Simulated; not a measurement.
# Al2NH5: one molecule under many settings, part 2 of 2

Gaussian basis; the settings change from run to run.

### Step 9. wPBEh/def2-SVPD

Options: charge +1, multiplicity 2, restricted open-shell orbitals.

in.yaml

```yaml
crystal:
  periodic: [false, false, false]
  atoms:
    - {symbol: N, position_ang: [-1.287098, 0.844019, -0.929287]}
    - {symbol: Al, position_ang: [0.195091, 0.876118, 0.044439]}
    - {symbol: Al, position_ang: [1.120304, -1.417230, 0.833596]}
    - {symbol: H, position_ang: [-1.780361, 0.006990, -1.196256]}
    - {symbol: H, position_ang: [-1.757306, 1.656253, -1.297593]}
    - {symbol: H, position_ang: [0.784707, 2.329743, 0.322575]}
    - {symbol: H, position_ang: [2.376954, -1.569386, 1.804768]}
    - {symbol: H, position_ang: [0.439809, -2.783510, 0.361959]}
basis:
  gaussian: {orbitals: def2-SVPD}
total_charge: 1
magnetization: {spin_polarized: false, initial_magnetization: 1}
hamiltonian: {xc: {name: wPBEh}}
output: {forces: true}
```

On the command line:

```bash
$ dft run in.yaml --threads 2 --pin off --events-out ev --progress --plain --max-ram 4352MiB
```

Standard output:

```text
Functional definition: wPBEh
  name "wPBEh"
  cite "Heyd, Scuseria & Ernzerhof, J. Chem. Phys. 118, 8207 (2003) doi:10.1063/1.1564060"
  cite "Krukau, Vydrov, Izmaylov & Scuseria, J. Chem. Phys. 125, 224106 (2006) doi:10.1063/1.2404663"
  cite "Heyd & Scuseria, J. Chem. Phys. 120, 7274 (2004) doi:10.1063/1.1668634"
  cite "Ernzerhof & Perdew, J. Chem. Phys. 109, 3313 (1998) doi:10.1063/1.476928"
  cite "Perdew, Burke & Ernzerhof, Phys. Rev. Lett. 77, 3865 (1996) doi:10.1103/PhysRevLett.77.3865"
  parent pbe
  parameter a = 0.25
  parameter omega = 0.11/bohr
  exchange = wpbe_x - a*pbe_x_sr(omega) + a*exact_x_sr(omega)
  correlation = pbe_c
1013 factors; integrals over basis functions are off by at most 1.0e-3 eV
156 factors; integrals over basis functions are off by at most 9.6e-7 eV
mean field evaluation 1: about -14729.4924 eV, gradient 8.2e1 eV
mean field evaluation 2: about -14729.5167 eV, gradient 8.2e1 eV
mean field evaluation 4: about -14734.8964 eV, gradient 4.2e1 eV
mean field evaluation 8: about -14743.6672 eV, gradient 1.3e1 eV
mean field evaluation 16: about -14744.2517 eV, gradient 2.0e-1 eV
mean field evaluation 32: about -14744.0910 eV, gradient 1.5e0 eV
mean field evaluation 64: about -14743.3261 eV, gradient 2.3e0 eV
mean field -14744.25231620 eV, -541.8412786070 hartree, gradient 9.5e-6 eV, S^2 0.750000; 4 other end points of the search recorded, 0 dependent functions left out
the calculation of the forces begins
reference -14744.25237726 eV, -541.8412808511 hartree; 19, 18 occupied and 89, 90 virtual orbitals, 1013 factors
Total energy: -14744.25237726 eV, -541.8412808511 hartree
Atom 0 at    -1.287098     0.844019    -0.929287 Å, force     0.843221    -0.848419     0.598514 eV/Å
Atom 1 at     0.195091     0.876118     0.044439 Å, force    -1.372341     1.862660    -1.045939 eV/Å
Atom 2 at     1.120304    -1.417230     0.833596 Å, force     0.897923    -2.040937     0.766801 eV/Å
Atom 3 at    -1.780361     0.006990    -1.196256 Å, force    -0.278396    -0.213243    -0.177963 eV/Å
Atom 4 at    -1.757306     1.656253    -1.297593 Å, force    -0.097611     0.388617    -0.065144 eV/Å
Atom 5 at     0.784707     2.329743     0.322575 Å, force     0.478776    -0.304505     0.329273 eV/Å
Atom 6 at     2.376954    -1.569386     1.804768 Å, force    -0.061625     0.666633    -0.070998 eV/Å
Atom 7 at     0.439809    -2.783510     0.361959 Å, force    -0.409945     0.489194    -0.334544 eV/Å
Dipole moment:     0.183575    -0.158226     0.128854 e Å
```

Wall time 8.5 s (2 threads of Arm Neoverse V1, shared host); peak memory 0.34 GiB.

Largest force 2.539 eV/Å.

### Step 10. wB97X/6-31G

Set apart from the defaults: multiplicity 3, relativity set to scalar.

in.yaml: that of step 9 with these lines changed.

```diff
@@ -12,6 +12,5 @@
 basis:
-  gaussian: {orbitals: def2-SVPD}
-total_charge: 1
-magnetization: {spin_polarized: false, initial_magnetization: 1}
-hamiltonian: {xc: {name: wPBEh}}
+  gaussian: {orbitals: 6-31G}
+magnetization: {spin_polarized: true, initial_magnetization: 2}
+hamiltonian: {xc: {name: wB97X}, pseudopotentials: {relativity: scalar}}
 output: {forces: true}
```

Launched as before.

Standard output:

```text
Functional definition: wB97X
  name "wB97X"
  cite "Chai & Head-Gordon, J. Chem. Phys. 128, 084106 (2008) doi:10.1063/1.2834918"
  cite "Becke, J. Chem. Phys. 107, 8554 (1997) doi:10.1063/1.475007"
  parameter omega = 0.3/bohr
  parameter cx = 0.157706
  parameter cx1 = 0.726479
  parameter cx2 = 1.04760
  parameter cx3 = -5.70635
  parameter cx4 = 13.2794
  parameter css1 = -4.33879
  parameter css2 = 18.2308
  parameter css3 = -31.7430
  parameter css4 = 17.2901
  parameter cos1 = 2.37031
  parameter cos2 = -11.3995
  parameter cos3 = 6.58405
  parameter cos4 = -3.78132
  # The coefficients of nought are those of the uniform gas.
  exchange = spin_sum(e_x_unif_sr(omega)*poly(b97_u_x, 1 - cx, cx1, cx2, cx3, cx4)) + cx*exact_x_sr(omega)
      + exact_x_lr(omega)
  correlation = spin_sum(e_c_pw_same_spin*poly(b97_u_same, 1, css1, css2, css3, css4))
      + integral(e_c_pw_opposite_spin*poly(b97_u_opposite, 1, cos1, cos2, cos3, cos4))
568 factors; integrals over basis functions are off by at most 2.2e-4 eV
242 factors; integrals over basis functions are off by at most 5.3e-6 eV
mean field evaluation 1: about -14777.0224 eV, gradient 3.2e1 eV
mean field evaluation 2: about -14775.7854 eV, gradient 3.6e1 eV
mean field evaluation 4: about -14781.7358 eV, gradient 5.0e-1 eV
mean field evaluation 8: about -14781.8137 eV, gradient 9.1e-2 eV
mean field evaluation 16: about -14781.8142 eV, gradient 7.4e-4 eV
mean field -14781.81421045 eV, -543.2216527605 hartree, gradient 4.3e-5 eV, S^2 2.003311; 0 other end points of the search recorded, 0 dependent functions left out
the calculation of the forces begins
reference -14781.81418394 eV, -543.2216517863 hartree; 20, 18 occupied and 25, 27 virtual orbitals, 568 factors
Total energy: -14781.81418394 eV, -543.2216517863 hartree
Relativity: scalar
Atom 0 at    -1.287098     0.844019    -0.929287 Å, force    -0.338461    -0.523373    -0.210121 eV/Å
Atom 1 at     0.195091     0.876118     0.044439 Å, force    -0.168846     0.551905    -0.152654 eV/Å
Atom 2 at     1.120304    -1.417230     0.833596 Å, force     0.469931    -0.857444     0.388233 eV/Å
Atom 3 at    -1.780361     0.006990    -1.196256 Å, force    -0.079878    -0.132079    -0.034993 eV/Å
Atom 4 at    -1.757306     1.656253    -1.297593 Å, force     0.115068     0.218414     0.059748 eV/Å
Atom 5 at     0.784707     2.329743     0.322575 Å, force     0.374228    -0.158378     0.273798 eV/Å
Atom 6 at     2.376954    -1.569386     1.804768 Å, force     0.149822     0.637927     0.073282 eV/Å
Atom 7 at     0.439809    -2.783510     0.361959 Å, force    -0.521863     0.263027    -0.397292 eV/Å
Dipole moment:    -0.372957     0.417596    -0.282782 e Å
```

Wall time 6 s (2 threads of Arm Neoverse V1, shared host).

Largest force 1.052 eV/Å, dipole 3.01 D, ⟨S²⟩ 2.003.

### Step 11. The runs in one table

```
              level  charge  multiplicity  geometry  functions  energy (eV)     time
        BLYP/STO-3G       0             1   relaxed         28   -14583.301   0.55 s
  revPBE/cc-pVTZ-DK       1             2   relaxed        168   -14779.440     14 s
    CCSD(T)/pcseg-2       0             1   relaxed        168   -14739.208     68 s
 SPW92/ANO-RCC-VTZP       1             2    scaled        168   -14711.270  2.1 min
       wB97/cc-pVTZ       1             2   relaxed        168   -14756.699     18 s
     B97/def2-TZVPP       0             1   relaxed        185   -14764.315    5.5 s
B2GP-PLYP/6-31++G**       0             1    scaled         95   -14753.553     26 s
    wPBEh/def2-SVPD       1             2   relaxed        108   -14744.252    8.5 s
        wB97X/6-31G       0             3   relaxed         45   -14781.814      6 s
```

### Step 12. Summary of results

The summary covers parts 1 to 2.

| quantity | value |
| --- | --- |
| runs | 9 |
| quickest | BLYP/STO-3G, 0.55 s |
| slowest | SPW92/ANO-RCC-VTZP, 2.1 min |
| spread of total energies, same state and geometry | 181.0 eV |

What this shows: SPW92/ANO-RCC-VTZP took 229 times as long as BLYP/STO-3G. The jobs differ in tasks and options as well as level. The totals spread over 181 eV; they can't be compared across methods or bases. At the PBE0-D4/def2-TZVP geometry and in the same state, runs without warnings or point charges leave forces up to 3.21 eV/Å (BLYP/STO-3G).
